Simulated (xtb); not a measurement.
xtb input (GFN1-xTB):

```bash
xtb mol.xyz --gfn 1 --sp --chrg -1 --uhf 0
```
mol.xyz:
```
6

O      1.15064415     0.27323898     0.38198658
C      0.02389777     0.31049500    -0.18794480
H     -0.18242979     1.19605197    -0.85698703
C     -1.03824297    -0.56806862    -0.13806164
H     -0.99655321    -1.47240569     0.46326975
H     -1.94009899    -0.36411639    -0.70613676
```

Output:

```
-----------------------------------------------------------
     |                   =====================                   |
     |                           x T B                           |
     |                   =====================                   |
     |                         S. Grimme                         |
     |          Mulliken Center for Theoretical Chemistry        |
     |                    University of Bonn                     |
      -----------------------------------------------------------

   xtb is free software: you can redistribute it and/or modify it under
   the terms of the GNU Lesser General Public License as published by
   the Free Software Foundation, either version 3 of the License, or
   (at your option) any later version.

   xtb is distributed in the hope that it will be useful,
   but WITHOUT ANY WARRANTY; without even the implied warranty of
   MERCHANTABILITY or FITNESS FOR A PARTICULAR PURPOSE.  See the
   GNU Lesser General Public License for more details.

   Cite this work as:
   * C. Bannwarth, E. Caldeweyher, S. Ehlert, A. Hansen, P. Pracht,
     J. Seibert, S. Spicher, S. Grimme, WIREs Comput. Mol. Sci., 2020, 11,
     e01493. DOI: 10.1002/wcms.1493

   for GFN2-xTB:
   * C. Bannwarth, S. Ehlert and S. Grimme., J. Chem. Theory Comput., 2019,
     15, 1652-1671. DOI: 10.1021/acs.jctc.8b01176
   for GFN1-xTB:
   * S. Grimme, C. Bannwarth, P. Shushkov, J. Chem. Theory Comput., 2017,
     13, 1989-2009. DOI: 10.1021/acs.jctc.7b00118
   for GFN0-xTB:
   * P. Pracht, E. Caldeweyher, S. Ehlert, S. Grimme, ChemRxiv, 2019, preprint.
     DOI: 10.26434/chemrxiv.8326202.v1
   for GFN-FF:
   * S. Spicher and S. Grimme, Angew. Chem. Int. Ed., 2020, 59, 15665-15673.
     DOI: 10.1002/anie.202004239

   for ALPB and GBSA implicit solvation:
   * S. Ehlert, M. Stahn, S. Spicher, S. Grimme, J. Chem. Theory Comput.,
     2021, 17, 4250-4261. DOI: 10.1021/acs.jctc.1c00471

   for ddCOSMO and CPCM-X implicit solvation:
   * M. Stahn, S. Ehlert, S. Grimme, J. Phys. Chem. A,
     2023, XX, XXXX-XXXX. DOI: 10.1021/acs.jpca.3c04382

   for DFT-D4:
   * E. Caldeweyher, C. Bannwarth and S. Grimme, J. Chem. Phys., 2017,
     147, 034112. DOI: 10.1063/1.4993215
   * E. Caldeweyher, S. Ehlert, A. Hansen, H. Neugebauer, S. Spicher,
     C. Bannwarth and S. Grimme, J. Chem. Phys., 2019, 150, 154122.
     DOI: 10.1063/1.5090222
   * E. Caldeweyher, J.-M. Mewes, S. Ehlert and S. Grimme, Phys. Chem. Chem. Phys.
     2020, 22, 8499-8512. DOI: 10.1039/D0CP00502A

   for sTDA-xTB:
   * S. Grimme and C. Bannwarth, J. Chem. Phys., 2016, 145, 054103.
     DOI: 10.1063/1.4959605

   in the mass-spec context:
   * V. Asgeirsson, C. Bauer and S. Grimme, Chem. Sci., 2017, 8, 4879.
     DOI: 10.1039/c7sc00601b
   * J. Koopman and S. Grimme, ACS Omega 2019, 4, 12, 15120-15133.
     DOI: 10.1021/acsomega.9b02011

   for metadynamics refer to:
   * S. Grimme, J. Chem. Theory Comput., 2019, 155, 2847-2862
     DOI: 10.1021/acs.jctc.9b00143

   for SPH calculations refer to:
   * S. Spicher and S. Grimme, J. Chem. Theory Comput., 2021, 17, 1701-1714
     DOI: 10.1021/acs.jctc.0c01306

   for ONIOM refer to:
   * C. Plett, A. Katbashev, S. Ehlert, S. Grimme, M. Bursch,
     Phys. Chem. Chem. Phys., 2023, 25, 17860-17868. DOI: 10.1039/D3CP02178E

   for DIPRO refer to:
   * J. Kohn, N. Gildemeister, S. Grimme, D. Fazzi, A. Hansen,
     J. Chem. Phys., 2023, just accepted.

   for PTB refer to:
   * S. Grimme, M. Mueller, A. Hansen, J. Chem. Phys., 2023, 158, 124111.
     DOI: 10.1063/5.0137838

   with help from (in alphabetical order)
   P. Atkinson, C. Bannwarth, F. Bohle, G. Brandenburg, E. Caldeweyher
   M. Checinski, S. Dohm, S. Ehlert, S. Ehrlich, I. Gerasimov, C. Hölzer
   A. Katbashev, J. Kohn, J. Koopman, C. Lavigne, S. Lehtola, F. März, M. Müller,
   F. Musil, H. Neugebauer, J. Pisarek, C. Plett, P. Pracht, F. Pultar,
   J. Seibert, P. Shushkov, S. Spicher, M. Stahn, M. Steiner, T. Strunk,
   J. Stückrath, T. Rose, and J. Unsleber

   ID    Z sym.   atoms
    1    8 O      1
    2    6 C      2, 4
    3    1 H      3, 5, 6

           -------------------------------------------------
          |                Calculation Setup                |
           -------------------------------------------------

           -------------------------------------------------
          |                 G F N 1 - x T B                 |
           -------------------------------------------------

        Reference                      10.1021/acs.jctc.7b00118
      * Hamiltonian:
        H0-scaling (s, p, d)           1.850000    2.250000    2.000000
        zeta-weighting                 0.000000
      * Dispersion:
        s8                             2.400000
        a1                             0.630000
        a2                             5.000000
        s9                             0.000000
      * Repulsion:
        kExp                           1.500000
        rExp                           1.000000
      * Coulomb:
        alpha                          2.000000
        third order                    atomic
        anisotropic                    false
      * Halogen bond correction:
        rad-scale                      1.300000
        damping                        0.440000

          ...................................................
          :                      SETUP                      :
          :.................................................:
          :  # basis functions                  18          :
          :  # atomic orbitals                  18          :
          :  # shells                           12          :
          :  # electrons                        18          :
          :  # halogen bonds                     0          :
          :  max. iterations                   250          :
          :  Hamiltonian                  GFN1-xTB          :
          :  restarted?                      false          :
          :  GBSA solvation                  false          :
          :  PC potential                    false          :
          :  electronic temp.          300.0000000     K    :
          :  accuracy                    1.0000000          :
          :  -> integral cutoff          0.2500000E+02      :
          :  -> integral neglect         0.1000000E-07      :
          :  -> SCF convergence          0.1000000E-05 Eh   :
          :  -> wf. convergence          0.2000000E-04 e    :
          :  Broyden damping             0.4000000          :
          :  net charge                         -1          :
          :  unpaired electrons                  0          :
          ...................................................

 iter      E             dE          RMSdq      gap      omega  full diag
   1    -10.7641362 -0.107641E+02  0.946E+00    5.78       0.0  T
   2    -10.8275446 -0.634084E-01  0.540E+00    4.92       1.0  T
   3    -10.8278109 -0.266379E-03  0.168E+00    5.01       1.0  T
   4    -10.8278626 -0.516366E-04  0.916E-02    4.98       1.0  T
   5    -10.8278775 -0.149159E-04  0.344E-02    4.99       1.2  T
   6    -10.8278792 -0.171530E-05  0.653E-03    4.98       6.2  T
   7    -10.8278793 -0.401977E-07  0.418E-04    4.98      97.6  T
   8    -10.8278793 -0.271141E-09  0.180E-04    4.98     227.2  T
   9    -10.8278793 -0.364064E-10  0.254E-05    4.98    1610.3  T

   *** convergence criteria satisfied after 9 iterations ***

         #    Occupation            Energy/Eh            Energy/eV
      -------------------------------------------------------------
         1        2.0000           -0.4758527             -12.9486
       ...           ...                  ...                  ...
         3        2.0000           -0.3467085              -9.4344
         4        2.0000           -0.3105107              -8.4494
         5        2.0000           -0.2738654              -7.4523
         6        2.0000           -0.2664719              -7.2511
         7        2.0000           -0.2497714              -6.7966
         8        2.0000           -0.1573875              -4.2827
         9        2.0000           -0.1317543              -3.5852 (HOMO)
        10                          0.0513557               1.3975 (LUMO)
        11                          0.1234930               3.3604
        12                          0.1333520               3.6287
        13                          0.1730801               4.7097
        14                          0.4578320              12.4582
       ...                                ...                  ...
        18                          0.8793305              23.9278
      -------------------------------------------------------------
                  HL-Gap            0.1831100 Eh            4.9827 eV
             Fermi-level           -0.0401993 Eh           -1.0939 eV

 SCC (total)                   0 d,  0 h,  0 min,  0.012 sec
 SCC setup                      ...        0 min,  0.000 sec (  0.595%)
 Dispersion                     ...        0 min,  0.000 sec (  0.341%)
 classical contributions        ...        0 min,  0.000 sec (  0.116%)
 integral evaluation            ...        0 min,  0.009 sec ( 75.990%)
 iterations                     ...        0 min,  0.001 sec ( 10.649%)
 molecular gradient             ...        0 min,  0.001 sec ( 11.061%)
 printout                       ...        0 min,  0.000 sec (  1.096%)

         :::::::::::::::::::::::::::::::::::::::::::::::::::::
         ::                     SUMMARY                     ::
         :::::::::::::::::::::::::::::::::::::::::::::::::::::
         :: total energy             -10.722384501027 Eh    ::
         :: gradient norm              0.015969886104 Eh/a0 ::
         :: HOMO-LUMO gap              4.982675671818 eV    ::
         ::.................................................::
         :: SCC energy               -10.827879251787 Eh    ::
         :: -> electrostatic           0.201526830466 Eh    ::
         :: repulsion energy           0.106562827846 Eh    ::
         :: dispersion energy         -0.001068077086 Eh    ::
         :: halogen bond corr.         0.000000000000 Eh    ::
         :: add. restraining           0.000000000000 Eh    ::
         :: total charge              -1.000000000000 e     ::
         :::::::::::::::::::::::::::::::::::::::::::::::::::::

           -------------------------------------------------
          |                Property Printout                |
           -------------------------------------------------

    * Orbital Energies and Occupations

         #    Occupation            Energy/Eh            Energy/eV
      -------------------------------------------------------------
         1        2.0000           -0.4758527             -12.9486
         2        2.0000           -0.3872179             -10.5367
         3        2.0000           -0.3467085              -9.4344
         4        2.0000           -0.3105107              -8.4494
         5        2.0000           -0.2738654              -7.4523
         6        2.0000           -0.2664719              -7.2511
         7        2.0000           -0.2497714              -6.7966
         8        2.0000           -0.1573875              -4.2827
         9        2.0000           -0.1317543              -3.5852 (HOMO)
        10                          0.0513557               1.3975 (LUMO)
        11                          0.1234930               3.3604
        12                          0.1333520               3.6287
        13                          0.1730801               4.7097
        14                          0.4578320              12.4582
        15                          0.5053053              13.7501
        16                          0.5747596              15.6400
        17                          0.6740147              18.3409
Note: The following floating-point exceptions are signalling: IEEE_DENORMAL
normal termination of xtb
        18                          0.8793305              23.9278
      -------------------------------------------------------------
                  HL-Gap            0.1831100 Eh            4.9827 eV
             Fermi-level           -0.0401993 Eh           -1.0939 eV

  Mulliken/CM5 charges         n(s)   n(p)   n(d)
     1O    -0.73469 -0.78253   1.753  4.981  0.000
     2C     0.30394  0.28559   0.988  2.708  0.000
     3H    -0.10500 -0.04603   1.105  0.000  0.000
     4C    -0.40286 -0.50149   1.012  3.391  0.000
     5H    -0.02042  0.03306   1.020  0.000  0.000
     6H    -0.04098  0.01139   1.041  0.000  0.000

Wiberg/Mayer (AO) data.
largest (>0.10) Wiberg bond orders for each atom

 ---------------------------------------------------------------------------
     #   Z sym  total        # sym  WBO       # sym  WBO       # sym  WBO
 ---------------------------------------------------------------------------
     1   8 O    1.710 --     2 C    1.421     4 C    0.222
     2   6 C    3.955 --     4 C    1.595     1 O    1.421     3 H    0.937
     3   1 H    1.012 --     2 C    0.937
     4   6 C    3.795 --     2 C    1.595     6 H    0.987     5 H    0.983
                             1 O    0.222
     5   1 H    1.010 --     4 C    0.983
     6   1 H    1.013 --     4 C    0.987
 ---------------------------------------------------------------------------

Topologies differ in total number of bonds
Writing topology from bond orders to xtbtopo.mol

 dipole moment from electron density (au)
     X       Y       Z
  -0.8809   0.1140  -0.5001  total (Debye):    2.591

           -------------------------------------------------
          | TOTAL ENERGY              -10.722384501027 Eh   |
          | GRADIENT NORM               0.015969886104 Eh/α |
          | HOMO-LUMO GAP               4.982675671818 eV   |
           -------------------------------------------------

------------------------------------------------------------------------
------------------------------------------------------------------------
 total:
 SCF:
```
